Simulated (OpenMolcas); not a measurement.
**CHCl3 (SMILES ClC(Cl)Cl): M06-HF/6-311G(d,p)**

What is the vertical electron affinity of CHCl3 at M06-HF/6-311G**? 

The results are computed with OpenMolcas 26.06.

3 further runs of the same task are left out: 2 that didn't finish, 1 set aside as unsound or not needed.

**The experiment to reproduce.**

NIST CCCBDB quotes, for the gas: dipole moment 1.01 D.

How close the calculation comes is told below.

### Step 1. Starting point

The species is CHCl3 (5 atoms), meant as a singlet with charge 0. As SMILES, `ClC(Cl)Cl`. The shape is that of a PBE0-D4/def2-TZVP optimisation.

Bond lengths: Cl1–C2 1.759 Å, C2–Cl3 1.759 Å, C2–Cl4 1.759 Å, C2–H5 1.085 Å. Angles: Cl1–C2–Cl3 111.2°, Cl1–C2–Cl4 111.2°, Cl3–C2–Cl4 111.1°, Cl1–C2–H5 107.7°, Cl3–C2–H5 107.7°, Cl4–C2–H5 107.7°.

### Step 2. Energy and forces at M06-HF/6-311G(d,p)

The input, job.inp:

```
>>> EXPORT MOLCAS_PRINT=2
&GATEWAY
BASLIB
$CurrDir
COORD
5
bohr
Cl    -1.26891330     0.74304031     2.92004260
C      0.09467528     0.16423610    -0.05569023
Cl     2.33165748    -2.28932761     0.10659945
Cl    -2.23458225    -0.48528167    -2.33670304
H      1.07714389     1.86733287    -0.63428657
BASIS
6-311Gss
GROUP
NoSym
&SEWARD
&SCF
KSDFT
M06HF
PRORBITALS
1 1
&ALASKA
```

The basis set 6-311G** is read from a file made from the Basis Set Exchange's data (not shown).

On the command line:

```console
$ export MOLCAS_MEM=1860
$ pymolcas job.inp > job.log
```

The log of the run:

```text
--- Start Module: gateway ---
[...]
--- Stop Module: gateway /rc=_RC_ALL_IS_WELL_ ---
[...]
      Basis functions          102
[...]
--- Start Module: scf ---
[...]
       Convergence after  11 Iterations
[...]
::    Total KS-DFT energy                           -1419.3280141884
[...]
      Total spin, S                                     0.0000000000
[...]
      Total electronic charge=   58.000000
      Total            charge=   -0.000000
[...]
      Dipole Moment (debye):
      Origin of the operator (angstrom)=   -0.1739   -0.3015    0.1024
                   X=  6.2960E-01               Y=  1.0914E+00               Z= -3.7088E-01           Total=  1.3134E+00
      Quadrupole Moment (debye*angstrom):
[...]
--- Stop Module: scf /rc=_RC_ALL_IS_WELL_ ---
[...]
--- Start Module: alaska ---
[...]
 *              Molecular gradients               *
 **************************************************
  Irreducible representation: a
 ------------------------------------------------------------------------------------------
                              X                       Y                       Z
 ------------------------------------------------------------------------------------------
  CL1               1.47966082613671E-03   -1.03175052598736E-03   -3.33558120922461E-03
  C2               -3.76078262930513E-03   -6.81057511323679E-03    2.42989714055031E-03
  CL3              -2.63573570151010E-03    2.70828033495185E-03   -2.36237478874385E-04
  CL4               2.65268580323763E-03    1.04421163088175E-03    2.46201087741937E-03
  H5                2.26417170139692E-03    4.08983367340454E-03   -1.32008932983885E-03
 ------------------------------------------------------------------------------------------
--- Stop Module: alaska /rc=_RC_ALL_IS_WELL_ ---
[...]
```

It took 16 s on 1 thread of Arm Neoverse V1, shared host; peak memory 0.57 GiB.

### Step 3. The doublet anion at the same level

The input, job.input:

```
* CHCl3 Kohn-Sham DFT
&GATEWAY
BasLib = $CurrDir
Coord
5
bohr
Cl    -1.26891330     0.74304031     2.92004260
C      0.09467528     0.16423610    -0.05569023
Cl     2.33165748    -2.28932761     0.10659945
Cl    -2.23458225    -0.48528167    -2.33670304
H      1.07714389     1.86733287    -0.63428657
Basis = 6-311Gss
Group = NoSym
&SEWARD
&SCF
UHF
Charge = -1
Spin = 2
KSDFT = M06HF
PrOrbitals = 1 1
&ALASKA
```

The basis set 6-311G** is read from a file made from the Basis Set Exchange's data (not shown).

On the command line:

```console
$ export MOLCAS_MEM=1860
$ pymolcas job.input > job.log
```

The log of the run:

```text
--- Start Module: gateway ---
[...]
--- Stop Module: gateway /rc=_RC_ALL_IS_WELL_ ---
[...]
      Basis functions          102
[...]
--- Start Module: scf ---
[...]
       Convergence after  20 Iterations
[...]
::    Total KS-DFT energy                           -1419.2751428581
[...]
      Total spin, S                                     0.5038401601
[...]
      Total electronic charge=   59.000000
      Total            charge=   -1.000000
[...]
      Dipole Moment (debye):
      Origin of the operator (angstrom)=   -0.1739   -0.3015    0.1024
                   X=  5.3573E-01               Y=  9.3515E-01               Z= -3.0801E-01           Total=  1.1209E+00
      Center of Charge (angstrom)
[...]
--- Stop Module: scf /rc=_RC_ALL_IS_WELL_ ---
[...]
--- Start Module: alaska ---
[...]
 *              Molecular gradients               *
 **************************************************
  Irreducible representation: a
 ------------------------------------------------------------------------------------------
                              X                       Y                       Z
 ------------------------------------------------------------------------------------------
  CL1              -3.18438541408881E-02   -4.80744423940394E-03    5.54809097680931E-02
  C2               -3.65533622759535E-02   -6.40886886212226E-02    2.14414200354180E-02
  CL3               2.93654421893770E-02   -5.59788248899498E-02    7.76623930169438E-03
  CL4              -4.79028143127493E-02   -2.57901361772741E-02   -3.35896782644980E-02
  H5                8.69345885402324E-02    1.50665093927774E-01   -5.10988908407772E-02
 ------------------------------------------------------------------------------------------
--- Stop Module: alaska /rc=_RC_ALL_IS_WELL_ ---
[...]
```

Run time: 29 s. Hardware: 1 thread of Arm Neoverse V1, shared host; peak memory 0.57 GiB.

### Step 4. Results

Level: M06-HF/6-311G**.

| quantity | value |
| --- | --- |
| singlet CHCl3: total energy | -1419.32801 Eh |
| singlet CHCl3: dipole moment | 1.31 D |
| singlet CHCl3: HOMO energy | -12.59 eV |
| singlet CHCl3: LUMO energy | 1.72 eV |
| singlet CHCl3: HOMO–LUMO gap | 14.31 eV |
| singlet CHCl3: largest force on an atom | 0.419 eV/Å |
| doublet anion: total energy | -1419.27514 Eh |
| doublet anion: HOMO energy (highest over α and β) | 0.64 eV |
| doublet anion: LUMO energy (lowest over α and β) | 6.70 eV |
| doublet anion: ⟨S²⟩ | 0.758 |
| vertical electron affinity (to the doublet anion) | -1.439 eV |

**Reading.** This program's gradients are faulty for this kind of reference, so any forces in the log (doublet anion) can't be trusted; the energy can. The anion lies 1.44 eV (139 kJ/mol) above the neutral: the electron isn't bound at this level, and such a value depends on the basis. Without diffuse functions anions come out too high. The largest force (singlet CHCl3) is 0.42 eV/Å: the shape isn't a stationary point for this species at this level. Mulliken charges (singlet CHCl3) run from -0.57 on C2 to +0.30 on H5; they depend strongly on the basis. At M06-HF/6-311G**: Experiment gives 1.01 D for the dipole moment (NIST CCCBDB), so the computed value is 0.30 D (30 %) too high. Mulliken charges (doublet anion) run from -0.49 on C2 to +0.19 on H5.
